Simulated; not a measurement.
Si₂Mo (MoSi2 or CaC2 type, I4/mmm), the unnamed program at the PBEsol level (PAW), all energies at zero smearing, with the estimated change up to a 700 eV cutoff added, with one set of potentials and settings (totals compare only within such a set). Cell of 3 atoms (1 Mo, 2 Si): -6142.268 eV.

```tsv
element	reference phase	E (eV/atom)
Mo	Im-3m, 1 atoms in the cell	-4897.4695
Si	Fd-3m, 2 atoms in the cell	-621.4920
```

Formation energy per atom, worked out: (-6142.268 − 1×(-4897.4695) − 2×(-621.4920))/3 = -0.605 eV/atom (-58 kJ per mol of atoms), at 0 K, without zero-point energy or fitted corrections.

Measured, for comparison: ΔH_f (eV/atom) -0.50 [room temperature; 298 K; as given in Amanda Wang, Ryan Kingsbury, Matthew McDermott et al., Scientific Reports (2021), doi:10.1038/s41598-021-94550-5] against -0.60. The calculation is for a static lattice.

Symmetry was held in the PBEsol relaxation. The run is not spin-polarised. The references are the lowest solids computed at this level, not always the standard phases.

Potentials: the later of the program's two PAW sets.
